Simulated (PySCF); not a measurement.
**SiH3 (silyl radical) at UCAM-B3LYP/cc-pVTZ**

Aim: the vertical ionisation energy of SiH3 (silyl radical) at UCAM-B3LYP/cc-pVTZ, from 2 runs. 

The results are computed with PySCF 2.14.0.

## Step 1: The structure to begin with

The species is SiH3 (4 atoms), meant as a doublet with charge 0. As SMILES, `[SiH3]`. The coordinates come from a PBE0-D4/def2-TZVP relaxation.

Bond lengths: Si1–H2 1.486 Å, Si1–H3 1.486 Å, Si1–H4 1.486 Å. Angles: H2–Si1–H3 111.2°, H2–Si1–H4 111.2°, H3–Si1–H4 111.2°.

## Step 2: The energy at UCAM-B3LYP/cc-pVTZ

The input, run.py:

```python
# [SiH3]
from pyscf import gto, dft

mol = gto.Mole()
mol.atom = '''
Si       0.293780      -0.026900      -0.164030
H        0.559150       0.665300       1.123900
H       -0.224040      -1.401650       0.060130
H       -0.628890       0.763250      -1.019990
'''
mol.basis = 'cc-pvtz'
mol.max_memory = 1860
mol.spin = 1
mol.verbose = 3
mol.build()

myscf = dft.UKS(mol, xc='cam-b3lyp')
myscf.grids.level = 5
myscf.conv_tol = 1e-10
myscf.kernel()
if not myscf.converged:
    myscf = myscf.newton().run(myscf.mo_coeff, myscf.mo_occ)

e_final = myscf.e_tot
print(f'total energy: {e_final:.8f} hartree')
```

The run is started by

```bash
$ OMP_NUM_THREADS=1 python run.py
```

Standard output:

```text
converged SCF energy = -291.24138426407  <S^2> = 0.75191536  2S+1 = 2.0019144
total energy: -291.24138426 hartree
```

Run time: 12 s. Hardware: 1 thread of Arm Neoverse V1, shared host; peak memory 0.36 GiB.

## Step 3: The singlet cation at the same level

The input, calc.py:

```python
from pyscf import gto, dft

mol = gto.M(
    atom='''
Si   0.293780  -0.026900  -0.164030
H    0.559150   0.665300   1.123900
H   -0.224040  -1.401650   0.060130
H   -0.628890   0.763250  -1.019990
''',
    spin=0,
    charge=1,
    verbose=4,
    max_memory=1860,
    basis='cc-pvtz',
)

mf = dft.RKS(mol, xc='cam-b3lyp')
mf.grids.level = 5
mf.conv_tol = 1e-10
mf.kernel()
if not mf.converged:
    mf = mf.newton().run(mf.mo_coeff, mf.mo_occ)

etot = mf.e_tot
print('E(%s) = %.9f' % ('CAM-B3LYP', etot))
```

The run is started by

```bash
$ OMP_NUM_THREADS=1 python calc.py
```

Standard output:

```text
PySCF version 2.14.0

[INPUT] num. atoms = 4
[INPUT] num. electrons = 16
[INPUT] charge = 1
[INPUT] spin (= nelec alpha-beta = 2S) = 0
[INPUT] symmetry False subgroup None
[INPUT] Mole.unit = angstrom
[INPUT] Symbol           X                Y                Z      unit          X                Y                Z       unit  Magmom
[INPUT]  1 Si     0.293780000000  -0.026900000000  -0.164030000000 AA    0.555163740875  -0.050833632751  -0.309971776212 Bohr   0.0
[INPUT]  2 H      0.559150000000   0.665300000000   1.123900000000 AA    1.056640362551   1.257234790673   2.123863191399 Bohr   0.0
[INPUT]  3 H     -0.224040000000  -1.401650000000   0.060130000000 AA   -0.423374240948  -2.648734622497   0.113629231870 Bohr   0.0
[INPUT]  4 H     -0.628890000000   0.763250000000  -1.019990000000 AA   -1.188429862478   1.442333464574  -1.927501749795 Bohr   0.0

nuclear repulsion = 15.6032960131085
number of shells = 27
number of NR pGTOs = 107
number of NR cGTOs = 76
basis = cc-pvtz
ecp = {}

******** <class 'pyscf.dft.rks.RKS'> ********
method = RKS
initial guess = minao
damping factor = 0
level_shift factor = 0
DIIS = <class 'pyscf.scf.diis.CDIIS'>
diis_start_cycle = 1
diis_space = 8
diis_damp = 0
SCF conv_tol = 1e-10
SCF conv_tol_grad = None
SCF max_cycles = 50
direct_scf = True
direct_scf_tol = 1e-13
XC library pyscf.dft.libxc version 7.0.0
    S. Lehtola, C. Steigemann, M. J.T. Oliveira, and M. A.L. Marques.,  SoftwareX 7, 1–5 (2018)
XC functionals = cam-b3lyp
    T. Yanai, D. P. Tew, and N. C. Handy.,  Chem. Phys. Lett. 393, 51 (2004)
radial grids:
    Treutler-Ahlrichs [JCP 102, 346 (1995); DOI:10.1063/1.469408] (M4) radial grids

becke partition: Becke, JCP 88, 2547 (1988); DOI:10.1063/1.454033
pruning grids: <function nwchem_prune>
grids dens level: 5
symmetrized grids: False
atomic radii adjust function: <function treutler_atomic_radii_adjust>
small_rho_cutoff = 0
Set gradient conv threshold to 1e-05
Initial guess from minao.
tot grids = 114176
init E= -290.977988409656
  HOMO = -0.391338536995623  LUMO = -0.162369752072937  gap/eV = 6.23056
cycle= 1 E= -290.88149454417  delta_E= 0.0965  |g|= 0.284  |ddm|= 1.14
  HOMO = -0.724642875106781  LUMO = -0.427470484318679  gap/eV = 8.08647
cycle= 2 E= -290.909846104233  delta_E= -0.0284  |g|= 0.144  |ddm|= 0.373
  HOMO = -0.697296163895562  LUMO = -0.379862686115724  gap/eV = 8.63780
cycle= 3 E= -290.91388666004  delta_E= -0.00404  |g|= 0.0116  |ddm|= 0.0932
  HOMO = -0.690666775292906  LUMO = -0.37269325361548  gap/eV = 8.65250
cycle= 4 E= -290.91391545631  delta_E= -2.88e-05  |g|= 0.00169  |ddm|= 0.0134
  HOMO = -0.690739660919929  LUMO = -0.372892275471853  gap/eV = 8.64907
cycle= 5 E= -290.913916763882  delta_E= -1.31e-06  |g|= 0.000126  |ddm|= 0.00278
  HOMO = -0.690789029940106  LUMO = -0.372907949513257  gap/eV = 8.64998
cycle= 6 E= -290.913916775031  delta_E= -1.11e-08  |g|= 2.42e-05  |ddm|= 0.00018
  HOMO = -0.690785547885535  LUMO = -0.372911554813462  gap/eV = 8.64979
cycle= 7 E= -290.913916775375  delta_E= -3.44e-10  |g|= 4.9e-06  |ddm|= 2.95e-05
  HOMO = -0.690786893461277  LUMO = -0.372911901874637  gap/eV = 8.64982
cycle= 8 E= -290.913916775388  delta_E= -1.27e-11  |g|= 7.86e-07  |ddm|= 6.02e-06
  HOMO = -0.69078680013029  LUMO = -0.372911982220586  gap/eV = 8.64981
Extra cycle  E= -290.913916775387  delta_E= 5.12e-13  |g|= 2.42e-07  |ddm|= 1.46e-06
converged SCF energy = -290.913916775387
E(CAM-B3LYP) = -290.913916775
```

Wall time 7.2 s (1 thread of Arm Neoverse V1, shared host); peak memory 0.35 GiB.

## Step 4: Outcome

At UCAM-B3LYP/cc-pVTZ:

```
                                          quantity          value
                        doublet SiH3: total energy  -291.24138 Eh
                       doublet SiH3: dipole moment         0.04 D
  doublet SiH3: HOMO energy (highest over α and β)       -7.58 eV
   doublet SiH3: LUMO energy (lowest over α and β)       -1.65 eV
                                doublet SiH3: ⟨S²⟩          0.752
                      singlet cation: total energy  -290.91392 Eh
                       singlet cation: HOMO energy      -18.80 eV
                       singlet cation: LUMO energy      -10.15 eV
                     singlet cation: HOMO–LUMO gap        8.65 eV
vertical ionisation energy (to the singlet cation)       8.911 eV
```

In words: Removing an electron at fixed nuclei costs 8.91 eV (205 kcal/mol). 
